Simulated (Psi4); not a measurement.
# C2H4Cl2 (1,1-dichloroethane): HF/3-21G, part 2 of 2

Psi4 1.11. Earlier steps stand in the parts before.

### Step 3. The doublet cation: the energy at UHF/3-21G

Contents of run_ase.py:

```python
import numpy as np
from ase.calculators.psi4 import Psi4
from ase import Atoms

a = Atoms(['C', 'C', 'Cl', 'Cl', 'H', 'H', 'H', 'H'], positions=[
    [0.213020, 0.798120, -0.002120],
    [-0.185930, -0.645420, 0.131760],
    [1.107800, -1.715690, -0.450970],
    [-1.697540, -0.967710, -0.745710],
    [0.389570, 1.047800, -1.048450],
    [-0.583060, 1.435840, 0.385990],
    [1.127130, 0.979860, 0.565730],
    [-0.370980, -0.932790, 1.163760],
])
calc = Psi4(atoms=a, method='hf', basis='3-21G', memory='2200MB', num_threads=1, charge=1, multiplicity=2, label='psi4-calc', reference='uhf')
calc.psi4.set_options({'puream': True, 'e_convergence': 1e-09, 'd_convergence': 1e-08, 'scf_type': 'pk', 'maxiter': 100})
a.calc = calc

print(f'energy: {a.get_potential_energy():.6f} eV')
```

Command:

```bash
$ python run_ase.py
```

psi4-calc.dat:

```text
=> Loading Basis Set <=

    Name: 3-21G
    Role: ORBITAL
    Keyword: BASIS

         ---------------------------------------------------------
                                   SCF
                              UHF Reference
                        1 Threads,   2098 MiB Core
         ---------------------------------------------------------

  ==> Geometry <==

    Molecular point group: c1
    Full point group: C1

    Geometry (in Angstrom), charge = 1, multiplicity = 2:

       Center              X                  Y                   Z               Mass
    ------------   -----------------  -----------------  -----------------  -----------------
         C            0.414414188384     1.711189454462     0.398164425529    12.000000000000
         C            0.015464188384     0.267649454462     0.532044425529    12.000000000000
         CL           1.309194188384    -0.802620545538    -0.050685574471    34.968852682000
         CL          -1.496145811616    -0.054640545538    -0.345425574471    34.968852682000
         H            0.590964188384     1.960869454462    -0.648165574471     1.007825032230
         H           -0.381665811616     2.348909454462     0.786274425529     1.007825032230
         H            1.328524188384     1.892929454462     0.966014425529     1.007825032230
         H           -0.169585811616    -0.019720545538     1.564044425529     1.007825032230

  Running in c1 symmetry.

  Rotational constants: A =      0.21675  B =      0.10726  C =      0.07607 [cm^-1]
  Rotational constants: A =   6497.90594  B =   3215.72129  C =   2280.47739 [MHz]
  Nuclear repulsion =  209.822857765772625

  Charge       = 1
  Multiplicity = 2
  Electrons    = 49
  Nalpha       = 25
  Nbeta        = 24

  ==> Algorithm <==

  SCF Algorithm Type is PK.
  DIIS enabled.
  MOM disabled.
  Fractional occupation disabled.
  Guess Type is SAD.
  Energy threshold   = 1.00e-09
  Density threshold  = 1.00e-08
  Integral threshold = 1.00e-12

  ==> Primary Basis <==

  Basis Set: 3-21G
    Blend: 3-21G
    Number of shells: 32
    Number of basis functions: 52
    Number of Cartesian functions: 52
    Spherical Harmonics?: true
    Max angular momentum: 1

  ==> Integral Setup <==

  Using in-core PK algorithm.
   Calculation information:
      Number of atoms:                   8
      Number of AO shells:              32
      Number of primitives:             60
      Number of atomic orbitals:        52
      Number of basis functions:        52

      Integral cutoff                 1.00e-12
      Number of threads:                 1

  Performing in-core PK
  Using 1900262 doubles for integral storage.
  We computed 121934 shell quartets total.
  Whereas there are 139656 unique shell quartets.

  ==> DiskJK: Disk-Based J/K Matrices <==

    J tasked:                  Yes
    K tasked:                  Yes
    wK tasked:                  No
    Memory [MiB]:             1573
    Schwarz Cutoff:          1E-12

  Minimum eigenvalue in the overlap matrix is 1.7408582159E-02.
  Reciprocal condition number of the overlap matrix is 3.9481709913E-03.
    Using symmetric orthogonalization.

  ==> Pre-Iterations <==

  SCF Guess: Superposition of Atomic Densities via on-the-fly atomic UHF (no occupation information).

   -------------------------
    Irrep   Nso     Nmo
   -------------------------
     A         52      52
   -------------------------
    Total      52      52
   -------------------------

  ==> Iterations <==

                        Total Energy        Delta E     RMS |[F,P]|

   @UHF iter SAD:  -991.90751739046686   -9.91908e+02   0.00000e+00
   @UHF iter   1:  -991.68354948896399    2.23968e-01   7.33094e-03 DIIS/ADIIS
   @UHF iter   2:  -991.76306728157874   -7.95178e-02   4.34433e-03 DIIS/ADIIS
   @UHF iter   3:  -991.78794382977526   -2.48765e-02   6.56829e-04 DIIS/ADIIS
   @UHF iter   4:  -991.78960701766675   -1.66319e-03   3.01704e-04 DIIS/ADIIS
   @UHF iter   5:  -991.79006175661004   -4.54739e-04   1.59264e-04 DIIS/ADIIS
   @UHF iter   6:  -991.79036409160960   -3.02335e-04   8.68961e-05 DIIS
   @UHF iter   7:  -991.79046080249111   -9.67109e-05   3.59225e-05 DIIS
   @UHF iter   8:  -991.79047640598822   -1.56035e-05   1.64249e-05 DIIS
   @UHF iter   9:  -991.79048020922812   -3.80324e-06   1.04449e-05 DIIS
   @UHF iter  10:  -991.79048299665340   -2.78743e-06   8.18644e-06 DIIS
   @UHF iter  11:  -991.79048583029021   -2.83364e-06   7.16037e-06 DIIS
   @UHF iter  12:  -991.79048937815298   -3.54786e-06   6.40146e-06 DIIS
   @UHF iter  13:  -991.79049179054732   -2.41239e-06   6.56266e-06 DIIS
   @UHF iter  14:  -991.79049175919886    3.13485e-08   5.92687e-06 DIIS
   @UHF iter  15:  -991.79049476832654   -3.00913e-06   4.18477e-06 DIIS
   @UHF iter  16:  -991.79049612126755   -1.35294e-06   2.60672e-06 DIIS
   @UHF iter  17:  -991.79049642877646   -3.07509e-07   1.12459e-06 DIIS
   @UHF iter  18:  -991.79049645717282   -2.83964e-08   4.22221e-07 DIIS
   @UHF iter  19:  -991.79049646022065   -3.04783e-09   1.87663e-07 DIIS
   @UHF iter  20:  -991.79049646064436   -4.23711e-10   8.36803e-08 DIIS
   @UHF iter  21:  -991.79049646073167   -8.73115e-11   3.76420e-08 DIIS
   @UHF iter  22:  -991.79049646074611   -1.44382e-11   2.48237e-08 DIIS
   @UHF iter  23:  -991.79049646075714   -1.10276e-11   2.16893e-08 DIIS
   @UHF iter  24:  -991.79049646076919   -1.20508e-11   2.07462e-08 DIIS
   @UHF iter  25:  -991.79049646077317   -3.97904e-12   2.07090e-08 DIIS
   @UHF iter  26:  -991.79049646076783    5.34328e-12   2.03295e-08 DIIS
   @UHF iter  27:  -991.79049646076805   -2.27374e-13   2.03543e-08 DIIS
   @UHF iter  28:  -991.79049646077124   -3.18323e-12   2.08427e-08 DIIS
   @UHF iter  29:  -991.79049646075703    1.42109e-11   1.86209e-08 DIIS
   @UHF iter  30:  -991.79049646072212    3.49019e-11   1.19252e-08 DIIS
   @UHF iter  31:  -991.79049646070348    1.86446e-11   2.74138e-09 DIIS
  Energy and wave function converged.

  ==> Post-Iterations <==

   @Spin Contamination Metric:   9.244152685E-03
   @S^2 Expected:                7.500000000E-01
   @S^2 Observed:                7.592441527E-01
   @S   Expected:                5.000000000E-01
   @S   Observed:                5.000000000E-01

    Orbital Energies [Eh]
    ---------------------

    Alpha Occupied:

       1A   -104.408881     2A   -104.408666     3A    -11.577824
       4A    -11.408858     5A    -10.802793     6A    -10.802059
       7A     -8.271251     8A     -8.271164     9A     -8.263445
      10A     -8.263361    11A     -8.258660    12A     -8.258512
      13A     -1.499355    14A     -1.391852    15A     -1.256325
      16A     -1.093379    17A     -0.930382    18A     -0.873456
      19A     -0.852636    20A     -0.781201    21A     -0.774506
      22A     -0.743973    23A     -0.736055    24A     -0.722844
      25A     -0.713162

    Alpha Virtual:

      26A     -0.088742    27A     -0.037924    28A      0.041298
      29A      0.111447    30A      0.142406    31A      0.142423
      32A      0.156380    33A      0.403074    34A      0.477154
      35A      0.512429    36A      0.537616    37A      0.545098
      38A      0.566859    39A      0.573304    40A      0.705771
      41A      0.707623    42A      0.761089    43A      0.829931
      44A      0.837071    45A      0.904705    46A      0.968045
      47A      1.068039    48A      1.135118    49A      1.140732
      50A      1.173719    51A      1.701804    52A      2.017798

    Beta Occupied:

       1A   -104.402691     2A   -104.402475     3A    -11.578012
       4A    -11.406800     5A    -10.796417     6A    -10.795649
       7A     -8.259379     8A     -8.259288     9A     -8.255157
      10A     -8.255009    11A     -8.245889    12A     -8.245782
      13A     -1.469210    14A     -1.340410    15A     -1.231469
      16A     -1.061793    17A     -0.900407    18A     -0.864831
      19A     -0.832781    20A     -0.762793    21A     -0.751669
      22A     -0.709019    23A     -0.696622    24A     -0.603464

    Beta Virtual:

      25A     -0.399842    26A     -0.078938    27A     -0.031465
      28A      0.049846    29A      0.114963    30A      0.144323
      31A      0.145780    32A      0.161173    33A      0.415422
      34A      0.486062    35A      0.542385    36A      0.551948
      37A      0.556015    38A      0.584511    39A      0.606489
      40A      0.711517    41A      0.712875    42A      0.776515
      43A      0.835321    44A      0.837970    45A      0.908994
      46A      0.971713    47A      1.092064    48A      1.136880
      49A      1.141190    50A      1.175547    51A      1.704028
      52A      2.020364

    Final Occupation by Irrep:
              A
    DOCC [    24 ]
    SOCC [     1 ]
    NA   [    25 ]
    NB   [    24 ]

  @UHF Final Energy:  -991.79049646070348

   => Energetics <=

    Nuclear Repulsion Energy =            209.8228577657726248
    One-Electron Energy =               -1773.7350904192180678
    Two-Electron Energy =                 572.1217361927419915
    Total Energy =                       -991.7904964607034799

  UHF NO Occupations:
  HONO-2 :   23  A 1.9992131
  HONO-1 :   24  A 1.9971542
  HONO-0 :   25  A 1.0000000
  LUNO+0 :   26  A 0.0028458
  LUNO+1 :   27  A 0.0007869
  LUNO+2 :   28  A 0.0005581
  LUNO+3 :   29  A 0.0002190

Computation Completed

Properties will be evaluated at   0.000000,   0.000000,   0.000000 [a0]

Properties computed using the SCF density matrix

 Multipole Moments:

 ------------------------------------------------------------------------------------
     Multipole            Electronic (a.u.)      Nuclear  (a.u.)        Total (a.u.)
 ------------------------------------------------------------------------------------

 L = 1.  Multiply by 2.5417464519 to convert [e a0] to [Debye]
 Dipole X            :         -1.3492829            1.4538219            0.1045390
 Dipole Y            :         -5.9079746            6.5811276            0.6731530
 Dipole Z            :         -2.1505054            2.8639390            0.7134337
 Magnitude           :                                                    0.9864334

 ------------------------------------------------------------------------------------

	total time  =          1 seconds =       0.02 minutes
```

The script printed:

```text
energy: -26987.994054 eV
```

Run time: 4.8 s. Hardware: 1 thread of AMD EPYC 7R43 (Zen 3), shared host; peak memory 0.2 GiB.

### Step 4. Summary of results

What follows sums up all 2 parts.

At HF/3-21G:

| quantity | value |
| --- | --- |
| singlet C2H4Cl2: total energy | -992.21391 Eh |
| singlet C2H4Cl2: dipole moment | 2.73 D |
| singlet C2H4Cl2: HOMO energy | -12.06 eV |
| singlet C2H4Cl2: LUMO energy | 4.39 eV |
| singlet C2H4Cl2: HOMO–LUMO gap | 16.45 eV |
| singlet C2H4Cl2: largest force on an atom | 2.365 eV/Å |
| doublet cation: total energy | -991.79050 Eh |
| doublet cation: HOMO energy (highest over α and β) | -16.42 eV |
| doublet cation: LUMO energy (lowest over α and β) | -10.88 eV |
| doublet cation: ⟨S²⟩ | 0.759 |
| vertical ionisation energy (to the doublet cation) | 11.522 eV |

Removing an electron at fixed nuclei costs 11.52 eV (1112 kJ/mol). The largest force (singlet C2H4Cl2) is 2.37 eV/Å: the shape isn't a stationary point for this species at this level. The negative HOMO energy of the first species, 12.06 eV, lies 0.54 eV above that difference. At HF/3-21G: Experiment gives 2.06 D for the dipole moment (NIST CCCBDB), so the computed value is 0.67 D (33 %) too high.
